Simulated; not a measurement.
# AlBH3 (doublet): correlated methods under varied settings

Aim: run AlBH3 (doublet) at one geometry under a spread of methods and options, and see what each costs and gives.

Computed with an electronic-structure code, Gaussian basis. Level: the settings change from run to run.

28 further runs of the same task are left out: 6 for a known fault of the program, 7 that didn't finish, 15 set aside as unsound or not needed.

### 1 The geometry

The geometry is a PBE0/def2-TZVP stationary point (not a proven minimum).

5 atoms, charge 0, spin multiplicity 2.

Atoms are counted from 1 here; the program's logs count them from 0.

Bond lengths: B1–Al2 1.995 Å, B1–H3 1.197 Å, B1–H4 1.197 Å, Al2–H5 1.587 Å. Angles: Al2–B1–H3 119.3°, Al2–B1–H4 119.3°, H3–B1–H4 121.4°, B1–Al2–H5 180.0°.

### 2 MP2 on ROHF/6-31G

in.yaml reads:

```yaml
crystal:
  periodic: [false, false, false]
  atoms:
    - {symbol: B, position_ang: [0.000000, 0.000000, 1.378062]}
    - {symbol: Al, position_ang: [0.000000, 0.000000, -0.616560]}
    - {symbol: H, position_ang: [0.000000, 1.043975, 1.963476]}
    - {symbol: H, position_ang: [0.000000, -1.043975, 1.963476]}
    - {symbol: H, position_ang: [0.000000, 0.000000, -2.203146]}
basis:
  gaussian: {orbitals: 6-31G}
magnetization: {spin_polarized: false, initial_magnetization: 1}
correlation: {method: mp2, electrons: valence}
accuracy: high
output: {forces: true}
```

On the command line:

```
$ dft run in.yaml --threads 1 --pin off --events-out ev --progress --plain --max-ram 2393MiB
```

The log of the run:

```text
Functional definition: HF
  name "HF"
  cite "Fock, Z. Phys. 61, 126 (1930) doi:10.1007/BF01340294"
  parent pbe
  exchange = exact_x
  correlation = 0
651 factors; integrals over basis functions are off by at most 3.3e-9 eV
mean field evaluation 1: about -7297.6144 eV, gradient 1.2e1 eV
mean field evaluation 2: about -7297.6142 eV, gradient 1.2e1 eV
mean field evaluation 4: about -7298.5422 eV, gradient 1.4e0 eV
mean field evaluation 8: about -7298.5879 eV, gradient 1.1e-1 eV
mean field evaluation 16: about -7298.4740 eV, gradient 1.1e0 eV
mean field -7298.58821404 eV, -268.2181697052 hartree, gradient 2.5e-8 eV, S^2 0.750000; 2 other end points of the search recorded, 0 dependent functions left out
mean field evaluation 32: about -7298.6196 eV, gradient 1.9e-4 eV
6 core orbitals not correlated: weight in the atoms' cores, before any rotation towards them, 1.000 or more for the frozen orbitals, at most 0.000 for the correlated occupied ones
reference -7298.58821404 eV, -268.2181697052 hartree; 5, 4 occupied and 17, 18 virtual orbitals, 651 factors
second order -2.32560053 eV of doubles, -0.01469226 eV of singles
the calculation of the forces begins
Total energy: -7300.92850683 eV, -268.3041738788 hartree
Atom 0 at     0.000000     0.000000     1.378062 Å, force     0.000000    -0.000000     0.362019 eV/Å
Atom 1 at     0.000000     0.000000    -0.616560 Å, force    -0.000000     0.000000    -0.291213 eV/Å
Atom 2 at     0.000000     1.043975     1.963476 Å, force    -0.000000     0.036065     0.093301 eV/Å
Atom 3 at     0.000000    -1.043975     1.963476 Å, force    -0.000000    -0.036065     0.093301 eV/Å
Atom 4 at     0.000000     0.000000    -2.203146 Å, force     0.000000    -0.000000    -0.257407 eV/Å
Dipole moment:     0.000000     0.000000    -0.405983 e Å
```

Wall time 1.7 s (1 thread of Arm Neoverse N1, shared host).

### 3 NEVPT2(1,2)/cc-pVDZ

Edit in.yaml of step 2 so:

```diff
@@ -9,6 +9,4 @@
 basis:
-  gaussian: {orbitals: 6-31G}
+  gaussian: {orbitals: cc-pVDZ}
 magnetization: {spin_polarized: false, initial_magnetization: 1}
-correlation: {method: mp2, electrons: valence}
-accuracy: high
-output: {forces: true}
+correlation: {method: sc_nevpt2, electrons: valence, active_space: {window: {electrons: 1, orbitals: 2}, states: [{multiplicity: 2, weights: [1, 1]}], root: 0}}
```

The command is unchanged.

The log of the run:

```text
Functional definition: HF
  name "HF"
  cite "Fock, Z. Phys. 61, 126 (1930) doi:10.1007/BF01340294"
  parent pbe
  exchange = exact_x
  correlation = 0
869 factors; integrals over basis functions are off by at most 1.7e-7 eV
mean field evaluation 1: about -7298.3415 eV, gradient 1.5e1 eV
mean field evaluation 2: about -7298.3719 eV, gradient 1.5e1 eV
mean field evaluation 4: about -7299.6312 eV, gradient 1.7e0 eV
mean field evaluation 8: about -7299.6697 eV, gradient 3.4e-1 eV
mean field evaluation 16: about -7299.6732 eV, gradient 3.0e-6 eV
mean field evaluation 32: about -7298.4401 eV, gradient 7.8e-1 eV
mean field -7299.67323939 eV, -268.2580436514 hartree, gradient 3.0e-6 eV, S^2 0.750000; 4 other end points of the search recorded, 0 dependent functions left out
reference -7299.67323939 eV, -268.2580436514 hartree; 11, 10 occupied and 36, 37 virtual orbitals, 869 factors
state -7299.61743540 eV, -268.2559928926 hartree
state -7298.29444656 eV, -268.2073739496 hartree
state -7299.61743540 eV, -268.2559928926 hartree; corrected -7303.55566612 eV, -268.4007202021 hartree
state -7298.29444656 eV, -268.2073739496 hartree; corrected -7302.05238861 eV, -268.3454757727 hartree
Total energy: -7303.55566612 eV, -268.4007202021 hartree
```

Run time: 2 s. Hardware: 1 thread of Arm Neoverse N1, shared host.

From the report: 1 determinant; active occupations (of the averaged states) 0.50, 0.50.

### 4 CCSD(T)/6-31G

in.yaml reads:

```yaml
crystal:
  periodic: [false, false, false]
  atoms:
    - {symbol: B, position_ang: [0.000000, 0.000000, 1.378062]}
    - {symbol: Al, position_ang: [0.000000, 0.000000, -0.616560]}
    - {symbol: H, position_ang: [0.000000, 1.043975, 1.963476]}
    - {symbol: H, position_ang: [0.000000, -1.043975, 1.963476]}
    - {symbol: H, position_ang: [0.000000, 0.000000, -2.203146]}
basis:
  gaussian: {orbitals: 6-31G, fitting: {mean_field: def2-universal-jkfit}}
magnetization: {spin_polarized: true, initial_magnetization: 1}
hamiltonian: {xc: {name: PBE0}}
correlation: {method: ccsd_t, electrons: outside_noble_gas}
scf: {omitted_lower_state_checks: [cluster_reference]}
output: {forces: true}
```

The command is unchanged.

The log of the run:

```text
Functional definition: PBE0
  name "PBE0"
  cite "Adamo & Barone, J. Chem. Phys. 110, 6158 (1999) doi:10.1063/1.478522"
  cite "Perdew, Burke & Ernzerhof, Phys. Rev. Lett. 77, 3865 (1996) doi:10.1103/PhysRevLett.77.3865"
  parent pbe
  parameter a = 0.25
  parameter kappa = 0.804
  parameter beta = 0.06672455060314922
  exchange = (1 - a)*pbe_x(kappa = kappa, mu = beta*pi^2/3) + a*exact_x
  correlation = pbe_c(beta = beta)
these checks for a lower state are left out or cut short: cluster_reference
257 factors; integrals over basis functions are off by at most 8.8e-2 eV
mean field evaluation 1: about -7311.6924 eV, gradient 1.8e1 eV
mean field evaluation 2: about -7311.6932 eV, gradient 1.8e1 eV
mean field evaluation 4: about -7314.3929 eV, gradient 1.4e0 eV
mean field evaluation 8: about -7314.4282 eV, gradient 6.3e-2 eV
mean field evaluation 16: about -7314.4283 eV, gradient 7.0e-6 eV
mean field evaluation 32: about -7313.3083 eV, gradient 9.6e0 eV
mean field -7314.42831579 eV, -268.8002827076 hartree, gradient 7.0e-6 eV, S^2 0.752332; 4 other end points of the search recorded, 0 dependent functions left out
6 core orbitals not correlated: weight in the atoms' cores, before any rotation towards them, 1.000 or more for the frozen orbitals, at most 0.000 for the correlated occupied ones
reference -7298.41868510 eV, -268.2119396314 hartree; 5, 4 occupied and 17, 18 virtual orbitals, 257 factors
second order -2.46316313 eV of doubles, -0.11064382 eV of singles
cycle   1  -2.97447436 eV  change   -4.1e-1 eV  update   5.8e-2
cycle   2  -3.15847910 eV  change   -1.8e-1 eV  update   2.2e-2
cycle   3  -3.17938409 eV  change   -2.1e-2 eV  update   6.9e-3
cycle   4  -3.18134576 eV  change   -2.0e-3 eV  update   2.7e-3
cycle   5  -3.18122506 eV  change    1.2e-4 eV  update   9.2e-4
cycle   6  -3.18120168 eV  change    2.3e-5 eV  update   3.5e-4
cycle   7  -3.18122063 eV  change   -1.9e-5 eV  update   1.4e-4
cycle   8  -3.18123272 eV  change   -1.2e-5 eV  update   5.1e-5
cycle   9  -3.18123168 eV  change    1.0e-6 eV  update   2.0e-5
cycle  10  -3.18123085 eV  change    8.3e-7 eV  update   7.6e-6
cycle  11  -3.18123096 eV  change   -1.1e-7 eV  update   3.0e-6
cycle  12  -3.18123038 eV  change    5.8e-7 eV  update   1.0e-6
cycle  13  -3.18122993 eV  change    4.5e-7 eV  update   4.2e-7
perturbative correction -0.08542114 eV, -0.0031391690 hartree
the calculation of the forces begins
Total energy: -7301.68533616 eV, -268.3319868439 hartree
Atom 0 at     0.000000     0.000000     1.378062 Å, force     0.000000     0.000000     0.382019 eV/Å
Atom 1 at     0.000000     0.000000    -0.616560 Å, force     0.000000     0.000000    -0.264440 eV/Å
Atom 2 at     0.000000     1.043975     1.963476 Å, force     0.000000     0.186009     0.177998 eV/Å
Atom 3 at     0.000000    -1.043975     1.963476 Å, force     0.000000    -0.186009     0.177998 eV/Å
Atom 4 at     0.000000     0.000000    -2.203146 Å, force     0.000000    -0.000000    -0.473576 eV/Å
Dipole moment:     0.000000    -0.000000    -0.378781 e Å
Checks for a lower state left out: cluster_reference
```

It took 4.3 s on 1 thread of Arm Neoverse N1, shared host.

From the report: ⟨S²⟩ of the determinant 0.752 (pure doublet: 0.75); correlation -3.2667 eV; T1 0.013; largest double amplitude 0.06. The orbitals are Kohn-Sham ones, so correlation energy and T1 don't compare with those on Hartree-Fock orbitals.

### 5 BCCD(T) on ROHF/cc-pVDZ

in.yaml reads:

```yaml
crystal:
  periodic: [false, false, false]
  atoms:
    - {symbol: B, position_ang: [0.000000, 0.000000, 1.378062]}
    - {symbol: Al, position_ang: [0.000000, 0.000000, -0.616560]}
    - {symbol: H, position_ang: [0.000000, 1.043975, 1.963476]}
    - {symbol: H, position_ang: [0.000000, -1.043975, 1.963476]}
    - {symbol: H, position_ang: [0.000000, 0.000000, -2.203146]}
basis:
  gaussian: {orbitals: cc-pVDZ}
magnetization: {spin_polarized: false, initial_magnetization: 1}
hamiltonian: {pseudopotentials: {relativity: none}}
correlation: {method: bccd_t, electrons: outside_noble_gas}
```

Same command.

The log of the run:

```text
Functional definition: HF
  name "HF"
  cite "Fock, Z. Phys. 61, 126 (1930) doi:10.1007/BF01340294"
  parent pbe
  exchange = exact_x
  correlation = 0
441 factors; integrals over basis functions are off by at most 9.5e-4 eV
mean field evaluation 1: about -7298.3382 eV, gradient 1.5e1 eV
mean field evaluation 2: about -7298.3718 eV, gradient 1.5e1 eV
mean field evaluation 4: about -7299.6313 eV, gradient 1.7e0 eV
mean field evaluation 8: about -7299.6696 eV, gradient 3.4e-1 eV
mean field evaluation 16: about -7299.6732 eV, gradient 1.0e-6 eV
mean field evaluation 32: about -7298.3335 eV, gradient 4.4e-1 eV
mean field evaluation 64: about -7296.6859 eV, gradient 3.6e-2 eV
mean field evaluation 96: about -7298.3364 eV, gradient 8.6e-4 eV
mean field evaluation 128: about -7296.1246 eV, gradient 9.1e-2 eV
mean field evaluation 160: about -7296.6859 eV, gradient 3.1e-3 eV
mean field -7299.67321334 eV, -268.2580426942 hartree, gradient 1.0e-6 eV, S^2 0.750000; 5 other end points of the search recorded, 0 dependent functions left out
mean field evaluation 192: about -7299.7349 eV, gradient 1.9e-4 eV
determinant -7299.67321334 eV, -268.2580426942 hartree, with singles and doubles -7304.50088211 eV, -268.4354562490 hartree
determinant -7298.33636260 eV, -268.2089143355 hartree, with singles and doubles -7303.01521122 eV, -268.3808588507 hartree
determinant -7296.68589373 eV, -268.1482607232 hartree, with singles and doubles -7301.52717450 eV, -268.3261745100 hartree
6 core orbitals not correlated: weight in the atoms' cores, before any rotation towards them, 1.000 or more for the frozen orbitals, at most 0.000 for the correlated occupied ones
reference -7299.67321334 eV, -268.2580426942 hartree; 5, 4 occupied and 36, 37 virtual orbitals, 441 factors
second order -3.87873713 eV of doubles, -0.03287968 eV of singles
cycle   1  -4.82444278 eV  change    3.2e-3 eV  update   4.1e-3
cycle   2  -4.82333427 eV  change    1.1e-3 eV  update   1.8e-3
cycle   3  -4.82274049 eV  change    5.9e-4 eV  update   1.2e-3
cycle   4  -4.82277002 eV  change   -3.0e-5 eV  update   6.1e-4
cycle   5  -4.82286906 eV  change   -9.9e-5 eV  update   1.8e-4
cycle   6  -4.82288336 eV  change   -1.4e-5 eV  update   5.7e-5
cycle   7  -4.82289446 eV  change   -1.1e-5 eV  update   2.2e-5
cycle   8  -4.82289965 eV  change   -5.2e-6 eV  update   7.8e-6
perturbative correction -0.14399805 eV, -0.0052918306 hartree
Total energy: -7304.64011104 eV, -268.4405728178 hartree
```

Run time: 5 s. Hardware: 1 thread of Arm Neoverse N1, shared host.

From the report: correlation -4.9669 eV; largest double amplitude 0.06.

### 6 CCSD on ROHF/cc-pVDZ

Edit in.yaml of step 5 so:

```diff
@@ -9,5 +9,6 @@
 basis:
-  gaussian: {orbitals: cc-pVDZ}
+  gaussian: {orbitals: cc-pVDZ, fitting: {mean_field: def2-universal-jkfit}}
 magnetization: {spin_polarized: false, initial_magnetization: 1}
-hamiltonian: {pseudopotentials: {relativity: none}}
-correlation: {method: bccd_t, electrons: outside_noble_gas}
+correlation: {method: ccsd, electrons: all}
+scf: {omitted_lower_state_checks: [cluster_reference]}
+output: {forces: true}
```

The command is unchanged.

The log of the run:

```text
Functional definition: HF
  name "HF"
  cite "Fock, Z. Phys. 61, 126 (1930) doi:10.1007/BF01340294"
  parent pbe
  exchange = exact_x
  correlation = 0
these checks for a lower state are left out or cut short: cluster_reference
257 factors; integrals over basis functions are off by at most 3.7e-1 eV
mean field evaluation 1: about -7298.3743 eV, gradient 1.5e1 eV
mean field evaluation 2: about -7299.4333 eV, gradient 6.4e0 eV
mean field evaluation 4: about -7299.6651 eV, gradient 4.8e-1 eV
mean field evaluation 8: about -7299.6737 eV, gradient 2.6e-6 eV
mean field evaluation 16: about -7298.3367 eV, gradient 3.7e-3 eV
mean field -7299.67365125 eV, -268.2580587868 hartree, gradient 2.6e-6 eV, S^2 0.750000; 4 other end points of the search recorded, 0 dependent functions left out
reference -7299.67365125 eV, -268.2580587868 hartree; 11, 10 occupied and 36, 37 virtual orbitals, 257 factors
second order -4.06513701 eV of doubles, -0.03296382 eV of singles
cycle   1  -4.75306279 eV  change   -6.5e-1 eV  update   6.6e-2
cycle   2  -4.99747588 eV  change   -2.4e-1 eV  update   2.5e-2
cycle   3  -5.01244133 eV  change   -1.5e-2 eV  update   8.6e-3
cycle   4  -5.01156341 eV  change    8.8e-4 eV  update   4.2e-3
cycle   5  -5.01085835 eV  change    7.1e-4 eV  update   2.1e-3
cycle   6  -5.01091649 eV  change   -5.8e-5 eV  update   9.0e-4
cycle   7  -5.01107762 eV  change   -1.6e-4 eV  update   3.3e-4
cycle   8  -5.01110479 eV  change   -2.7e-5 eV  update   9.5e-5
cycle   9  -5.01108050 eV  change    2.4e-5 eV  update   3.1e-5
cycle  10  -5.01107788 eV  change    2.6e-6 eV  update   9.3e-6
cycle  11  -5.01107862 eV  change   -7.4e-7 eV  update   3.6e-6
cycle  12  -5.01107811 eV  change    5.2e-7 eV  update   1.2e-6
cycle  13  -5.01107795 eV  change    1.6e-7 eV  update   4.9e-7
the calculation of the forces begins
Total energy: -7304.68472919 eV, -268.4422125047 hartree
Atom 0 at     0.000000     0.000000     1.378062 Å, force     0.000000    -0.000000     0.057596 eV/Å
Atom 1 at     0.000000     0.000000    -0.616560 Å, force    -0.000000    -0.000000    -0.375127 eV/Å
Atom 2 at     0.000000     1.043975     1.963476 Å, force     0.000000     0.272862     0.169993 eV/Å
Atom 3 at     0.000000    -1.043975     1.963476 Å, force    -0.000000    -0.272862     0.169993 eV/Å
Atom 4 at     0.000000     0.000000    -2.203146 Å, force     0.000000    -0.000000    -0.022455 eV/Å
Dipole moment:    -0.000000     0.000000    -0.464541 e Å
Checks for a lower state left out: cluster_reference
```

It took 11 s on 1 thread of Arm Neoverse N1, shared host.

From the report: correlation -5.0111 eV; T1 0.013; largest double amplitude 0.06.

### 7 CISD/cc-pVDZ

Edit in.yaml of step 6 so:

```diff
@@ -9,6 +9,5 @@
 basis:
-  gaussian: {orbitals: cc-pVDZ, fitting: {mean_field: def2-universal-jkfit}}
+  gaussian: {orbitals: cc-pVDZ}
 magnetization: {spin_polarized: false, initial_magnetization: 1}
-correlation: {method: ccsd, electrons: all}
-scf: {omitted_lower_state_checks: [cluster_reference]}
-output: {forces: true}
+correlation: {active_space: {ras: {orbitals: [10, 1, 36], electrons: 21, max_holes: 2, max_particles: 2}, fixed_orbitals: true}}
+scf: {lower_state_search: full}
```

The command is unchanged.

The log of the run:

```text
Functional definition: HF
  name "HF"
  cite "Fock, Z. Phys. 61, 126 (1930) doi:10.1007/BF01340294"
  parent pbe
  exchange = exact_x
  correlation = 0
441 factors; integrals over basis functions are off by at most 9.5e-4 eV
mean field evaluation 1: about -7298.3382 eV, gradient 1.5e1 eV
mean field evaluation 2: about -7298.3718 eV, gradient 1.5e1 eV
mean field evaluation 4: about -7299.6313 eV, gradient 1.7e0 eV
mean field evaluation 8: about -7299.6696 eV, gradient 3.4e-1 eV
mean field evaluation 16: about -7299.6732 eV, gradient 1.0e-6 eV
mean field evaluation 32: about -7298.4401 eV, gradient 7.9e-1 eV
mean field evaluation 64: about -7240.5348 eV, gradient 9.2e1 eV
mean field evaluation 96: about -7299.1696 eV, gradient 6.9e0 eV
mean field evaluation 128: about -7299.6270 eV, gradient 3.1e-1 eV
mean field -7299.67321334 eV, -268.2580426942 hartree, gradient 1.0e-6 eV, S^2 0.750000; 10 other end points of the search recorded, 0 dependent functions left out
reference -7299.67321334 eV, -268.2580426942 hartree; 11, 10 occupied and 36, 37 virtual orbitals, 441 factors
state -7304.34977186 eV, -268.4299030498 hartree
Total energy: -7304.34977186 eV, -268.4299030498 hartree
```

Wall time 41 s (1 thread of Arm Neoverse N1, shared host).

From the report: 93,399 determinants.

### 8 All runs side by side

| level | correlated | functions | energy (eV) | time |
| --- | --- | --- | --- | --- |
| MP2 on ROHF/6-31G | valence | 28 | -7300.9285 | 1.7 s |
| NEVPT2(1,2)/cc-pVDZ (lowest root of an average) | valence | 47 | -7303.5557 | 2 s |
| CCSD(T)/6-31G (on PBE0 orbitals) | outside noble gas | 28 | -7301.6853 | 4.3 s |
| BCCD(T) on ROHF/cc-pVDZ | outside noble gas | 47 | -7304.6401 | 5 s |
| CCSD on ROHF/cc-pVDZ | all | 47 | -7304.6847 | 11 s |
| CISD/cc-pVDZ | all | 47 | -7304.3498 | 41 s |

### 9 Outcome

| quantity | value |
| --- | --- |
| runs | 6 |
| quickest | MP2 on ROHF/6-31G, 1.7 s |
| slowest | CISD/cc-pVDZ, 41 s |

In words: Total energies in different bases, with other cores or another treatment of relativity can't be set against each other. CISD/cc-pVDZ took 24 times as long as MP2 on ROHF/6-31G; the jobs differ in more than the method.
